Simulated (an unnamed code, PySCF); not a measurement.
## Ladder of methods for the cohesive energy of zinc-blende AlAs

Reference value: 3.82 eV/atom (measured, static lattice: zero-point vibration energy added, our sources range from 3.82 to 4.00; as tabulated in Mejia-Rodriguez and Trickey (2018), arXiv:1807.09216).

**Question.** Put these levels in order of the cohesive energy that they give for zinc-blende AlAs, smallest first: CCSD (PySCF), LDA (unnamed code), MP2 (PySCF), PBE (PySCF), PBE-D4 (unnamed code).

**Answer.** PBE (3.60 eV/atom), CCSD (3.81 eV/atom), PBE-D4 (4.02 eV/atom), MP2 (4.19 eV/atom), LDA (4.47 eV/atom)

Unless a cell is named, each level is at its own relaxed cell (LDA 22.30, PBE 23.59, PBE-D4 22.71, MP2 22.19, CCSD 22.47 Å³/atom).

Errors against the reference: LDA +0.65 eV/atom, PBE -0.22 eV/atom, PBE-D4 +0.20 eV/atom, MP2 +0.37 eV/atom, CCSD -0.01 eV/atom.

Free atoms are spin-polarised, in the lowest state found; at levels without +SOC their spin–orbit coupling is left out.  The MP2 and CCSD values are extrapolated in k-mesh and basis and carry a rough bar of at least 0.12 eV/atom, so the near-zero error of CCSD is not resolved. Each level is taken at its own relaxed cell. The unnamed code's density-functional and Hartree–Fock values are scalar-relativistic unless marked +SOC, with PAW data made under PBE.

Differences are worked out from the printed values.
